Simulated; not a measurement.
**SO2 (sulfur dioxide): RPA@PBE0/def2-TZVPP**

What is the energy change on altering one bond length of SO2 (sulfur dioxide) at RPA@PBE0/def2-TZVPP? 

Program for the calculation: unnamed code.

41 further runs of the same task are left out: 1 that didn't finish, 40 set aside as unsound or not needed.

**Experimental background.**

In its ground state SO$_2$ is a bent molecule with two equivalent, short S–O bonds of multiple-bond character, whose motions are a symmetric stretch $\nu_1$, a bend $\nu_2$ and an antisymmetric stretch $\nu_3$.

For the ground state, FTIR absorption of 1000 µL/L SO$_2$ in SF$_6$ at about atmospheric pressure has its characteristic peak at $1360$ cm$^{-1}$ [2]. The source calls this the symmetrical stretch [2], but the position is that of $\nu_3$; $\nu_1$ lies well below it. The monomer in its stable site in solid argon at 10 K has $\nu_3$ at $1355.0$ cm$^{-1}$ [3], and the small difference may come from the matrix.

Most of the values here are for the excited $\tilde{C}\,^1B_2$ state. Its 0–0 origin, from rotationally resolved UV spectra of earlier work, is $42573.450 \pm 0.004$ cm$^{-1}$ (uncertainties for this state are $2\sigma$) [1]. This origin includes the change in zero-point energy, which puts it roughly 700 cm$^{-1}$ below the difference between the potential minima. The same earlier work gives $\nu_2 = 377.483 \pm 0.004$ cm$^{-1}$, and a Coriolis-deperturbed fit based on earlier data gives $\nu_1 = 960.047 \pm 0.019$ cm$^{-1}$ [1].

IR-UV double resonance fluorescence in a supersonic jet places the $\nu_3$ fundamental at $212.576 \pm 0.006$ cm$^{-1}$ and the deperturbed levels $(0,0,3)$ and $(0,0,5)$ at $890.943 \pm 0.011$ and $1595.795 \pm 0.013$ cm$^{-1}$ [1]. The step from one to three quanta is thus 678 cm$^{-1}$, more than three times the fundamental, so no harmonic ladder describes this mode. Combination levels include $(0,1,1)$ at $582.196 \pm 0.010$ cm$^{-1}$, also deperturbed, and $(1,0,1)$ at $1261.311 \pm 0.007$ cm$^{-1}$ [1].

The effective rotational constants of the $\tilde{C}$ zero-point level, again from earlier work, are $A = 1.15050 \pm 0.00009$, $B = 0.34751 \pm 0.00005$ and $C = 0.26537 \pm 0.00004$ cm$^{-1}$ [1]. With one quantum of $\nu_3$ they become $1.1474 \pm 0.0016$, $0.3444 \pm 0.0005$ and $0.2614 \pm 0.0004$ cm$^{-1}$ [1].

In the absorption band between 190 and 220 nm, trace SO$_2$ in SF$_6$ has a peak at $205.79$ nm, located from the common zero of first-derivative spectra taken with an excimer lamp [4]. It is a single vibronic feature and not a vertical excitation energy.

Double ionisation of an effusive jet by $40.81$ eV photons, followed by electron and ion coincidences, yields O$_2^+$ + S$^+$ with an onset at about $35.3$ eV and peak intensity at about $36.2$ eV [5]. The channel arises from dication states in the region of $^3B_1$, $^1B_1$ and $^1B_2$, and its onset is well above the thermodynamic threshold for ground-state products [5].

Sources

[1] "Observation of b$_2$ symmetry vibrational levels of the SO$_2$ $\tilde{\mbox{C}}$ $^1$B$_2$ state: Vibrational level staggering, Coriolis interactions, and rotation-vibration constants" (2016, arXiv:1604.06817)
[2] "Electrochemical and Infrared Absorption Spectroscopy Detection of SF6 Decomposition Products" (2017, doi:10.3390/s17112627)
[3] "Structure and IR Spectroscopic Properties of HNCO Complexes with SO2 Isolated in Solid Argon" (2021, doi:10.3390/molecules26216441)
[4] "Application of Excimer Lamp in Quantitative Detection of SF6 Decomposition Component SO2" (2021, doi:10.3390/s21248165)
[5] "Abiotic molecular oxygen production -- ionic pathway from sulphur dioxide" (2021, arXiv:2108.12672)

This is context; the session makes no direct comparison.

## 1. Starting point

The species is SO2 (3 atoms), meant as a singlet with charge 0. As SMILES, `O=S=O`. Geometry: relaxed at PBE0-D4/def2-TZVP.

Bond lengths: O1–S2 1.431 Å, S2–O3 1.431 Å. Angles: O1–S2–O3 118.9°.

## 2. A single-point energy at RPA@PBE0/def2-TZVPP

molecule.yaml

```yaml
crystal:
  periodic: [false, false, false]
  atoms:
    - {symbol: O, position_ang: [-0.974420, 0.645900, -0.459510]}
    - {symbol: S, position_ang: [0.269520, 0.357380, 0.186790]}
    - {symbol: O, position_ang: [0.704900, -1.003280, 0.272720]}
basis:
  gaussian:
    orbitals: def2-TZVPP
hamiltonian:
  xc: {name: PBE0}
correlation:
  method: rpa
  frozen_orbitals: {O: 1, S: 5}
accuracy: high
```

On the command line:

```bash
$ dft run molecule.yaml --threads 1 --pin off --max-ram 3480MiB --events-out events.jsonl --progress --plain --runs-dir runs
```

Output:

```text
Warning: RAYON_NUM_THREADS=1 ignored (pool sized by the plan → 1); use --threads N
Functional definition: PBE0
  name "PBE0"
  parameter a = 0.25
  parameter kappa = 0.804
  parameter beta = 0.06672455060314922
  exchange = (1 - a)*pbe_x(kappa = kappa, mu = beta*pi^2/3) + a*exact_x
  correlation = pbe_c(beta = beta)
1620 factors; integrals over basis functions are off by at most 3.2e-9 eV
mean field evaluation 1: about -14916.0509 eV, gradient 6.6e1 eV
mean field evaluation 2: about -14916.0525 eV, gradient 6.6e1 eV
mean field evaluation 4: about -14922.9703 eV, gradient 5.5e0 eV
mean field evaluation 8: about -14923.0299 eV, gradient 3.1e-1 eV
mean field evaluation 16: about -14923.0300 eV, gradient 4.2e-6 eV
mean field -14923.03004732 eV, -548.4112390461 hartree, gradient 3.3e-8 eV, S^2 0.000000; 0 other end points of the search recorded, 0 dependent functions left out
7 core orbitals not correlated: weight in the atoms' cores, before any rotation towards them, 1.000 or more for the frozen orbitals, at most 0.000 for the correlated occupied ones
reference -14892.19643506 eV, -547.2781246952 hartree; 9, 9 occupied and 88, 88 virtual orbitals, 1620 factors
Total energy: -14916.47453307 eV, -548.1703283409 hartree
```

Run time: 7.8 s. Hardware: 1 thread of Arm Neoverse V1, shared host; peak memory 0.32 GiB.

## 3. The distorted shape

molecule.yaml

```yaml
basis:
  gaussian: {orbitals: def2-TZVPP}
crystal:
  periodic: [false, false, false]
  atoms:
    - symbol: O
      position_ang: [-2.467113, 0.992116, -1.235052]
    - symbol: S
      position_ang: [0.269520, 0.357380, 0.186790]
    - symbol: O
      position_ang: [0.704900, -1.003280, 0.272720]
total_charge: 0
hamiltonian: {xc: {name: PBE0}}
correlation: {method: rpa, frozen_orbitals: {O: 1, S: 5}}
accuracy: high
```

On the command line:

```bash
$ dft run molecule.yaml --threads 1 --pin off --max-ram 3480MiB --events-out events.jsonl --progress --plain --runs-dir runs
```

Output, shortened:

```text
Warning: RAYON_NUM_THREADS=1 ignored (pool sized by the plan → 1); use --threads N
Functional definition: PBE0
  name "PBE0"
[...]
1449 factors; integrals over basis functions are off by at most 6.9e-9 eV
[...]
mean field -14914.14308331 eV, -548.0846491425 hartree, gradient 2.1e-8 eV, S^2 0.000000; 8 other end points of the search recorded, 0 dependent functions left out; unrestricted orbitals would lower it
[...]
unrestricted determinant -14889.23345033 eV, -547.1692370146 hartree, S^2 2.0381
7 core orbitals not correlated: weight in the atoms' cores, before any rotation towards them, 1.000 or more for the frozen orbitals, at most 0.000 for the correlated occupied ones
reference -14883.77496904 eV, -546.9686415272 hartree; 9, 9 occupied and 88, 88 virtual orbitals, 1449 factors
Total energy: -14908.30584315 eV, -547.8701345230 hartree
```

It took 30 s on 1 thread of Arm Neoverse V1, shared host; peak memory 0.29 GiB.

## 4. Summary of results

At RPA@PBE0/def2-TZVPP, 7 core orbitals frozen:

```
                                                         quantity          value
                                        first shape: total energy  -548.17033 Eh
                    first shape: RPA correlation energy (valence)     -892.2 mEh
                                    distorted shape: total energy  -547.87013 Eh
                distorted shape: RPA correlation energy (valence)     -901.5 mEh
energy change with the O1–S2 bond stretched from 1.431 to 3.149 Å       8.169 eV
```

One bond (distorted shape) is far stretched, which a spin-restricted single reference describes badly; a broken-symmetry solution may lie lower. With the O1–S2 bond stretched from 1.431 to 3.149 Å the energy rises by 8.17 eV (788 kJ/mol). The first shape isn't relaxed at this level, so the change isn't measured from a minimum. A restricted reference can't describe the breaking bond well at this length. The restricted solution (distorted shape) is unstable to spin breaking: an unrestricted one lies lower.
